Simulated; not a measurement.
# C3H3FO: one molecule under many settings

Aim: run C3H3FO under a spread of inputs, and see what each costs and gives.

The runs use an electronic-structure code, Gaussian basis; the settings change from run to run.

## 1. The geometry

The geometry comes from an earlier relaxation with PBE0-D4 in a triple-zeta def2 set; it is a stationary point, not always the lowest conformer.

SMILES `OC1=C(F)C1`, 8 atoms, charge 0, spin multiplicity 1.

Atoms are counted from 1 here; the program's logs count them from 0.

Bond lengths: O1–C2 1.328 Å, O1–H6 0.964 Å, C2–C3 1.282 Å, C2–C5 1.509 Å, C3–F4 1.315 Å, C3–C5 1.484 Å, C5–H7 1.095 Å, C5–H8 1.095 Å. Angles: C2–O1–H6 109.2°, O1–C2–C3 156.9°, O1–C2–C5 139.4°, C3–C2–C5 63.6°, C2–C3–F4 150.8°, C2–C3–C5 65.6°, F4–C3–C5 143.5°, C2–C5–C3 50.7°, C2–C5–H7 119.3°, C2–C5–H8 119.3°, C3–C5–H7 120.3°, C3–C5–H8 120.3°, H7–C5–H8 113.3°.

## 2. r2SCANh/def2-TZVPP

Options: D4 dispersion.

in.yaml reads:

```yaml
crystal:
  periodic: [false, false, false]
  atoms:
    - {symbol: O, position_ang: [-0.445694, 0.724130, 1.622820]}
    - {symbol: C, position_ang: [-0.148274, 0.281579, 0.406471]}
    - {symbol: C, position_ang: [-0.050474, 0.319450, -0.871503]}
    - {symbol: F, position_ang: [-0.214326, 0.942670, -2.017613]}
    - {symbol: C, position_ang: [0.432976, -0.942572, -0.257530]}
    - {symbol: H, position_ang: [-0.818363, 1.610310, 1.555350]}
    - {symbol: H, position_ang: [-0.170142, -1.853844, -0.321790]}
    - {symbol: H, position_ang: [1.506498, -1.138823, -0.172107]}
basis:
  gaussian: {orbitals: def2-TZVPP}
hamiltonian: {xc: {name: r2SCANh}, dispersion: d4}
output: {forces: true}
```

Run with:

```
dft run in.yaml --threads 2 --pin off --events-out ev --progress --plain --max-ram 4352MiB
```

The program printed (excerpt; [...] marks lines left out):

```text
Functional definition: r2SCANh
  name "r2SCANh"
  cite "Bursch, Neugebauer, Ehlert & Grimme, J. Chem. Phys. 156, 134105 (2022) doi:10.1063/5.0086040"
  cite "Furness, Kaplan, Ning, Perdew & Sun, J. Phys. Chem. Lett. 11, 8208 (2020) doi:10.1021/acs.jpclett.0c02405"
  cite "Furness, Kaplan, Ning, Perdew & Sun, J. Phys. Chem. Lett. 11, 9248 (2020) doi:10.1021/acs.jpclett.0c03077"
  parent r2scan
[...]
1024 factors; their error is unknown
[...]
mean field -7919.25235241 eV, -291.0271560891 hartree, gradient 3.1e-5 eV, S^2 0.000000; 0 other end points of the search recorded, 0 dependent functions left out
[...]
reference -7919.25236088 eV, -291.0271564003 hartree; 19, 19 occupied and 178, 178 virtual orbitals, 1024 factors
Total energy: -7919.28347827 eV, -291.0282999434 hartree
Atom 0 at    -0.445694     0.724130     1.622820 Å, force    -0.059638     0.113101     0.125971 eV/Å
Atom 1 at    -0.148274     0.281579     0.406471 Å, force    -0.010752     0.051374    -0.134207 eV/Å
Atom 2 at    -0.050474     0.319450    -0.871503 Å, force    -0.001894    -0.026611     0.152436 eV/Å
Atom 3 at    -0.214326     0.942670    -2.017613 Å, force    -0.010199     0.053090    -0.138922 eV/Å
Atom 4 at     0.432976    -0.942572    -0.257530 Å, force     0.053541    -0.125482    -0.000370 eV/Å
Atom 5 at    -0.818363     1.610310     1.555350 Å, force     0.048445    -0.112109    -0.003771 eV/Å
Atom 6 at    -0.170142    -1.853844    -0.321790 Å, force     0.035093     0.042575     0.003762 eV/Å
Atom 7 at     1.506498    -1.138823    -0.172107 Å, force    -0.054596     0.004062    -0.004899 eV/Å
Dipole moment:    -0.107245     0.215392     0.169322 e Å
```

It took 6 s on 2 threads of Intel Xeon Platinum 8259CL at 2.50GHz, shared host.

Largest force 0.179 eV/Å, dipole 1.41 D.

## 3. CAM-B3LYP/pcseg-2

Options: multiplicity 3, atoms shaken by 0.08 Å, D4 dispersion.

in.yaml reads:

```yaml
crystal:
  periodic: [false, false, false]
  atoms:
    - {symbol: O, position_ang: [-0.493881, 0.673146, 1.649370]}
    - {symbol: C, position_ang: [-0.101682, 0.280448, 0.336990]}
    - {symbol: C, position_ang: [-0.007169, 0.334157, -0.884079]}
    - {symbol: F, position_ang: [-0.241580, 0.834949, -2.047876]}
    - {symbol: C, position_ang: [0.372909, -0.922259, -0.265839]}
    - {symbol: H, position_ang: [-0.716818, 1.730600, 1.448230]}
    - {symbol: H, position_ang: [-0.108475, -1.750352, -0.282197]}
    - {symbol: H, position_ang: [1.620840, -1.245528, -0.154883]}
basis:
  gaussian: {orbitals: pcseg-2}
magnetization: {spin_polarized: true, initial_magnetization: 2}
hamiltonian: {xc: {name: CAM-B3LYP}, dispersion: d4}
```

The command is unchanged.

The program printed (excerpt; [...] marks lines left out):

```text
Functional definition: CAM-B3LYP
  name "CAM-B3LYP"
  cite "Yanai, Tew & Handy, Chem. Phys. Lett. 393, 51 (2004) doi:10.1016/j.cplett.2004.06.011"
  cite "Iikura, Tsuneda, Yanai & Hirao, J. Chem. Phys. 115, 3540 (2001) doi:10.1063/1.1383587"
  cite "Becke, Phys. Rev. A 38, 3098 (1988) doi:10.1103/PhysRevA.38.3098"
  cite "Lee, Yang & Parr, Phys. Rev. B 37, 785 (1988) doi:10.1103/PhysRevB.37.785"
  cite "Vosko, Wilk & Nusair, Can. J. Phys. 58, 1200 (1980) doi:10.1139/p80-159"
[...]
  # Exact exchange under (alpha + beta erf(omega r))/r, Becke's under what is left of 1/r.
[...]
945 factors; their error is unknown
240 factors; integrals over basis functions are off by at most 1.1e-5 eV
[...]
mean field -7913.93596686 eV, -290.8317825238 hartree, gradient 7.3e-6 eV, S^2 2.012751; 2 other end points of the search recorded, 0 dependent functions left out
reference -7913.93609066 eV, -290.8317870731 hartree; 20, 18 occupied and 172, 174 virtual orbitals, 945 factors
Total energy: -7914.03691518 eV, -290.8354923060 hartree
```

Run time: 19 s. Hardware: 2 threads of Intel Xeon Platinum 8259CL at 2.50GHz, shared host; peak memory 0.68 GiB.

⟨S²⟩ 2.013.

## 4. B3LYP/x2c-TZVPPall

Set apart from the defaults: density fitting with cc-pVTZ-jkfit, D4 dispersion.

in.yaml reads:

```yaml
crystal:
  periodic: [false, false, false]
  atoms:
    - {symbol: O, position_ang: [-0.445694, 0.724130, 1.622820]}
    - {symbol: C, position_ang: [-0.148274, 0.281579, 0.406471]}
    - {symbol: C, position_ang: [-0.050474, 0.319450, -0.871503]}
    - {symbol: F, position_ang: [-0.214326, 0.942670, -2.017613]}
    - {symbol: C, position_ang: [0.432976, -0.942572, -0.257530]}
    - {symbol: H, position_ang: [-0.818363, 1.610310, 1.555350]}
    - {symbol: H, position_ang: [-0.170142, -1.853844, -0.321790]}
    - {symbol: H, position_ang: [1.506498, -1.138823, -0.172107]}
basis:
  gaussian: {orbitals: x2c-TZVPPall, fitting: {mean_field: cc-pVTZ-jkfit}}
hamiltonian: {xc: {name: B3LYP}, dispersion: d4}
```

Launched as before.

The program printed (excerpt; [...] marks lines left out):

```text
Functional definition: B3LYP
  name "B3LYP"
  cite "Stephens, Devlin, Chabalowski & Frisch, J. Phys. Chem. 98, 11623 (1994) doi:10.1021/j100096a001"
  cite "Becke, Phys. Rev. A 38, 3098 (1988) doi:10.1103/PhysRevA.38.3098"
  cite "Lee, Yang & Parr, Phys. Rev. B 37, 785 (1988) doi:10.1103/PhysRevB.37.785"
  cite "Vosko, Wilk & Nusair, Can. J. Phys. 58, 1200 (1980) doi:10.1139/p80-159"
[...]
485 factors; integrals over basis functions are off by at most 8.3e-1 eV
[...]
mean field -7928.81432904 eV, -291.3785522487 hartree, gradient 1.6e-5 eV, S^2 0.000000; 0 other end points of the search recorded, 0 dependent functions left out
reference -7928.81456058 eV, -291.3785607580 hartree; 19, 19 occupied and 178, 178 virtual orbitals, 485 factors
Total energy: -7929.01001438 eV, -291.3857435526 hartree
Relativity: scalar
```

It took 2.5 s on 2 threads of Intel Xeon Platinum 8259CL at 2.50GHz, shared host.

## 5. B97/x2c-TZVPPall

This run has charge -1, multiplicity 2, coordinates scaled by 0.96.

in.yaml reads:

```yaml
crystal:
  periodic: [false, false, false]
  atoms:
    - {symbol: O, position_ang: [-0.427866, 0.695165, 1.557907]}
    - {symbol: C, position_ang: [-0.142343, 0.270316, 0.390213]}
    - {symbol: C, position_ang: [-0.048455, 0.306672, -0.836643]}
    - {symbol: F, position_ang: [-0.205753, 0.904964, -1.936908]}
    - {symbol: C, position_ang: [0.415657, -0.904869, -0.247228]}
    - {symbol: H, position_ang: [-0.785629, 1.545897, 1.493136]}
    - {symbol: H, position_ang: [-0.163336, -1.779690, -0.308918]}
    - {symbol: H, position_ang: [1.446238, -1.093270, -0.165222]}
basis:
  gaussian: {orbitals: x2c-TZVPPall}
total_charge: -1
magnetization: {spin_polarized: true, initial_magnetization: 1}
hamiltonian: {xc: {name: B97}}
output: {forces: true}
```

Launched as before.

The program printed (excerpt; [...] marks lines left out):

```text
Functional definition: B97
  name "B97"
  cite "Becke, J. Chem. Phys. 107, 8554 (1997) doi:10.1063/1.475007"
[...]
      + integral(e_c_pw_opposite_spin*poly(b97_u_opposite, cos0, cos1, cos2))
1024 factors; their error is unknown
[...]
mean field -7923.14558602 eV, -291.1702297852 hartree, gradient 2.9e-5 eV, S^2 0.750404; 1 other end points of the search recorded, 0 dependent functions left out
[...]
reference -7923.14562103 eV, -291.1702310719 hartree; 20, 19 occupied and 177, 178 virtual orbitals, 1024 factors
Total energy: -7923.14562103 eV, -291.1702310719 hartree
Relativity: scalar
Atom 0 at    -0.427866     0.695165     1.557907 Å, force     1.267585    -3.544896     2.773402 eV/Å
Atom 1 at    -0.142343     0.270316     0.390213 Å, force    -0.502173     0.553787     2.989804 eV/Å
Atom 2 at    -0.048455     0.306672    -0.836643 Å, force     0.084312     0.085594    -1.351790 eV/Å
Atom 3 at    -0.205753     0.904964    -1.936908 Å, force    -0.527687     2.070348    -3.988987 eV/Å
Atom 4 at     0.415657    -0.904869    -0.247228 Å, force     0.763554    -1.689284    -0.483910 eV/Å
Atom 5 at    -0.785629     1.545897     1.493136 Å, force    -2.050546     4.819484    -0.097698 eV/Å
Atom 6 at    -0.163336    -1.779690    -0.308918 Å, force    -0.932398    -1.750670    -0.046317 eV/Å
Atom 7 at     1.446238    -1.093270    -0.165222 Å, force     1.897353    -0.544364     0.205496 eV/Å
Dipole moment:     0.385971    -0.734408    -0.810843 e Å
```

It took 15 s on 2 threads of Intel Xeon Platinum 8259CL at 2.50GHz, shared host; peak memory 0.57 GiB.

Largest force 5.238 eV/Å, ⟨S²⟩ 0.750.

## 6. PBE0-DH/6-31G

Set apart from the defaults: relativity set to none.

in.yaml reads:

```yaml
crystal:
  periodic: [false, false, false]
  atoms:
    - {symbol: O, position_ang: [-0.445694, 0.724130, 1.622820]}
    - {symbol: C, position_ang: [-0.148274, 0.281579, 0.406471]}
    - {symbol: C, position_ang: [-0.050474, 0.319450, -0.871503]}
    - {symbol: F, position_ang: [-0.214326, 0.942670, -2.017613]}
    - {symbol: C, position_ang: [0.432976, -0.942572, -0.257530]}
    - {symbol: H, position_ang: [-0.818363, 1.610310, 1.555350]}
    - {symbol: H, position_ang: [-0.170142, -1.853844, -0.321790]}
    - {symbol: H, position_ang: [1.506498, -1.138823, -0.172107]}
basis:
  gaussian: {orbitals: 6-31G}
hamiltonian: {xc: {name: PBE0-DH}, pseudopotentials: {relativity: none}}
```

Launched as before.

The program printed (excerpt; [...] marks lines left out):

```text
Functional definition: PBE0-DH
  name "PBE0-DH"
  cite "Brémond & Adamo, J. Chem. Phys. 135, 024106 (2011) doi:10.1063/1.3604569"
  cite "Perdew, Burke & Ernzerhof, Phys. Rev. Lett. 77, 3865 (1996) doi:10.1103/PhysRevLett.77.3865"
[...]
627 factors; integrals over basis functions are off by at most 2.6e-4 eV
[...]
mean field -7904.86293213 eV, -290.4983546472 hartree, gradient 3.3e-6 eV, S^2 0.000000; 0 other end points of the search recorded, 0 dependent functions left out
5 core orbitals not correlated: weight in the atoms' cores, before any rotation towards them, 1.000 or more for the frozen orbitals, at most 0.000 for the correlated occupied ones
reference -7904.86294107 eV, -290.4983549758 hartree; 14, 14 occupied and 32, 32 virtual orbitals, 627 factors
second order -17.54233687 eV of doubles, -0.00000000 eV of singles
Total energy: -7907.05573318 eV, -290.5789385995 hartree
```

Wall time 1.1 s (2 threads of Intel Xeon Platinum 8259CL at 2.50GHz, shared host).

## 7. CAM-B3LYP/ANO-RCC-VTZP

This run has finite nuclei, high accuracy.

in.yaml, as its differences from that of step 6:

```diff
@@ -12,3 +12,4 @@
 basis:
-  gaussian: {orbitals: 6-31G}
-hamiltonian: {xc: {name: PBE0-DH}, pseudopotentials: {relativity: none}}
+  gaussian: {orbitals: ANO-RCC-VTZP, nuclear_model: gaussian}
+hamiltonian: {xc: {name: CAM-B3LYP}}
+accuracy: high
```

Launched as before.

The program printed (excerpt; [...] marks lines left out):

```text
Functional definition: CAM-B3LYP
  name "CAM-B3LYP"
  cite "Yanai, Tew & Handy, Chem. Phys. Lett. 393, 51 (2004) doi:10.1016/j.cplett.2004.06.011"
  cite "Iikura, Tsuneda, Yanai & Hirao, J. Chem. Phys. 115, 3540 (2001) doi:10.1063/1.1383587"
  cite "Becke, Phys. Rev. A 38, 3098 (1988) doi:10.1103/PhysRevA.38.3098"
  cite "Lee, Yang & Parr, Phys. Rev. B 37, 785 (1988) doi:10.1103/PhysRevB.37.785"
  cite "Vosko, Wilk & Nusair, Can. J. Phys. 58, 1200 (1980) doi:10.1139/p80-159"
[...]
  # Exact exchange under (alpha + beta erf(omega r))/r, Becke's under what is left of 1/r.
[...]
3622 factors; integrals over basis functions are off by at most 3.1e-9 eV
575 factors; integrals over basis functions are off by at most 1.7e-9 eV
[...]
mean field -7926.03950000 eV, -291.2765791624 hartree, gradient 7.2e-8 eV, S^2 0.000000; 0 other end points of the search recorded, 0 dependent functions left out
reference -7926.03952244 eV, -291.2765799871 hartree; 19, 19 occupied and 173, 173 virtual orbitals, 3622 factors
Total energy: -7926.03952244 eV, -291.2765799871 hartree
Relativity: scalar
```

It took 1.7 min on 2 threads of Intel Xeon Platinum 8259CL at 2.50GHz, shared host; peak memory 1.3 GiB.

## 8. SVWN5/def2-mTZVPP

Set apart from the defaults: atoms shaken by 0.08 Å.

in.yaml reads:

```yaml
crystal:
  periodic: [false, false, false]
  atoms:
    - {symbol: O, position_ang: [-0.390764, 0.709740, 1.586590]}
    - {symbol: C, position_ang: [-0.083267, 0.231457, 0.464222]}
    - {symbol: C, position_ang: [-0.067215, 0.220046, -1.012356]}
    - {symbol: F, position_ang: [-0.219069, 0.917889, -2.157268]}
    - {symbol: C, position_ang: [0.472210, -0.852422, -0.202441]}
    - {symbol: H, position_ang: [-0.774865, 1.587988, 1.601689]}
    - {symbol: H, position_ang: [-0.219500, -1.787506, -0.461639]}
    - {symbol: H, position_ang: [1.438041, -1.243567, -0.264401]}
basis:
  gaussian: {orbitals: def2-mTZVPP}
hamiltonian: {xc: {name: SVWN5}}
```

Same command.

The program printed:

```text
Functional definition: SVWN5
  name "SVWN5"
  cite "Dirac, Proc. Camb. Phil. Soc. 26, 376 (1930) doi:10.1017/S0305004100016108"
  cite "Slater, Phys. Rev. 81, 385 (1951) doi:10.1103/PhysRev.81.385"
  cite "Vosko, Wilk & Nusair, Can. J. Phys. 58, 1200 (1980) doi:10.1139/p80-159"
  exchange = slater_x
  correlation = vwn5_c
1029 factors; their error is unknown
mean field evaluation 1: about -7850.5603 eV, gradient 7.1e1 eV
mean field evaluation 2: about -7826.2584 eV, gradient 1.2e2 eV
mean field evaluation 4: about -7860.7007 eV, gradient 1.5e1 eV
mean field evaluation 8: about -7861.2105 eV, gradient 2.0e-1 eV
mean field evaluation 16: about -7861.1883 eV, gradient 9.4e-5 eV
mean field -7861.18829764 eV, -288.8933414335 hartree, gradient 3.3e-5 eV, S^2 0.000000; 0 other end points of the search recorded, 0 dependent functions left out
reference -7861.18832498 eV, -288.8933424381 hartree; 19, 19 occupied and 101, 101 virtual orbitals, 1029 factors
Total energy: -7861.18832498 eV, -288.8933424381 hartree
```

Run time: 0.8 s. Hardware: 2 threads of Intel Xeon Platinum 8259CL at 2.50GHz, shared host.

## 9. r2SCAN/aug-cc-pVTZ

Options: D3(BJ) with three-body dispersion, high accuracy, the search for lower states set to off.

in.yaml reads:

```yaml
crystal:
  periodic: [false, false, false]
  atoms:
    - {symbol: O, position_ang: [-0.445694, 0.724130, 1.622820]}
    - {symbol: C, position_ang: [-0.148274, 0.281579, 0.406471]}
    - {symbol: C, position_ang: [-0.050474, 0.319450, -0.871503]}
    - {symbol: F, position_ang: [-0.214326, 0.942670, -2.017613]}
    - {symbol: C, position_ang: [0.432976, -0.942572, -0.257530]}
    - {symbol: H, position_ang: [-0.818363, 1.610310, 1.555350]}
    - {symbol: H, position_ang: [-0.170142, -1.853844, -0.321790]}
    - {symbol: H, position_ang: [1.506498, -1.138823, -0.172107]}
basis:
  gaussian: {orbitals: aug-cc-pVTZ}
hamiltonian: {xc: {name: r2SCAN}, dispersion: d3bjatm}
accuracy: high
scf: {lower_state_search: off}
```

Launched as before.

The program printed (excerpt; [...] marks lines left out):

```text
Functional definition: r2SCAN
  name "r2SCAN"
  cite "Furness, Kaplan, Ning, Perdew & Sun, J. Phys. Chem. Lett. 11, 8208 (2020) doi:10.1021/acs.jpclett.0c02405"
  cite "Furness, Kaplan, Ning, Perdew & Sun, J. Phys. Chem. Lett. 11, 9248 (2020) doi:10.1021/acs.jpclett.0c03077"
  parent r2scan
[...]
4486 factors; integrals over basis functions are off by at most 3.2e-9 eV
[...]
mean field -7919.50806530 eV, -291.0365533644 hartree, gradient 9.9e-8 eV, S^2 0.000000; 0 other end points of the search recorded, 0 dependent functions left out
reference -7919.50806730 eV, -291.0365534377 hartree; 19, 19 occupied and 280, 280 virtual orbitals, 4486 factors
Total energy: -7919.54081261 eV, -291.0377568060 hartree
Checks for a lower state left out: stability, starts, cluster_reference, orbital_swaps, neighbouring_geometries, increment
```

Wall time 28 s (2 threads of Intel Xeon Platinum 8259CL at 2.50GHz, shared host); peak memory 1.9 GiB.

## 10. B2PLYP/6-31++G**

in.yaml, as its differences from that of step 9:

```diff
@@ -12,5 +12,3 @@
 basis:
-  gaussian: {orbitals: aug-cc-pVTZ}
-hamiltonian: {xc: {name: r2SCAN}, dispersion: d3bjatm}
-accuracy: high
-scf: {lower_state_search: off}
+  gaussian: {orbitals: "6-31++G**"}
+hamiltonian: {xc: {name: B2PLYP}}
```

Launched as before.

The program printed (excerpt; [...] marks lines left out):

```text
Functional definition: B2PLYP
  name "B2PLYP"
  cite "Grimme, J. Chem. Phys. 124, 034108 (2006) doi:10.1063/1.2148954"
  cite "Becke, Phys. Rev. A 38, 3098 (1988) doi:10.1103/PhysRevA.38.3098"
  cite "Lee, Yang & Parr, Phys. Rev. B 37, 785 (1988) doi:10.1103/PhysRevB.37.785"
[...]
997 factors; integrals over basis functions are off by at most 9.5e-4 eV
[...]
mean field -7906.65849145 eV, -290.5643402350 hartree, gradient 3.3e-6 eV, S^2 0.000000; 0 other end points of the search recorded, 0 dependent functions left out
5 core orbitals not correlated: weight in the atoms' cores, before any rotation towards them, 1.000 or more for the frozen orbitals, at most 0.000 for the correlated occupied ones
reference -7906.65868763 eV, -290.5643474448 hartree; 14, 14 occupied and 94, 94 virtual orbitals, 997 factors
second order -25.33142190 eV of doubles, -0.00000000 eV of singles
Total energy: -7913.49817155 eV, -290.8156938426 hartree
```

Run time: 2.9 s. Hardware: 2 threads of Intel Xeon Platinum 8259CL at 2.50GHz, shared host.

## 11. The runs in one table

| level | charge | multiplicity | geometry | functions | energy (eV) | time |
| --- | --- | --- | --- | --- | --- | --- |
| r2SCANh/def2-TZVPP | 0 | 1 | relaxed | 197 | -7919.283 | 6 s |
| CAM-B3LYP/pcseg-2 | 0 | 3 | shaken | 192 | -7914.037 | 19 s |
| B3LYP/x2c-TZVPPall | 0 | 1 | relaxed | 197 | -7929.010 | 2.5 s |
| B97/x2c-TZVPPall | -1 | 2 | scaled | 197 | -7923.146 | 15 s |
| PBE0-DH/6-31G | 0 | 1 | relaxed | 51 | -7907.056 | 1.1 s |
| CAM-B3LYP/ANO-RCC-VTZP | 0 | 1 | relaxed | 192 | -7926.040 | 1.7 min |
| SVWN5/def2-mTZVPP | 0 | 1 | shaken | 120 | -7861.188 | 0.8 s |
| r2SCAN/aug-cc-pVTZ | 0 | 1 | relaxed | 299 | -7919.541 | 28 s |
| B2PLYP/6-31++G** | 0 | 1 | relaxed | 113 | -7913.498 | 2.9 s |

## 12. Results

```
                                         quantity                            value
                                             runs                                9
                                         quickest         SVWN5/def2-mTZVPP, 0.8 s
                                          slowest  CAM-B3LYP/ANO-RCC-VTZP, 1.7 min
spread of total energies, same state and geometry                          22.0 eV
```

What this shows: CAM-B3LYP/ANO-RCC-VTZP took 131 times as long as SVWN5/def2-mTZVPP. The jobs differ in tasks and options as well as level. The totals spread over 22 eV; they can't be compared across methods or bases. At the PBE0-D4/def2-TZVP geometry and in the same state, runs without warnings or point charges leave forces up to 0.18 eV/Å (r2SCANh/def2-TZVPP).
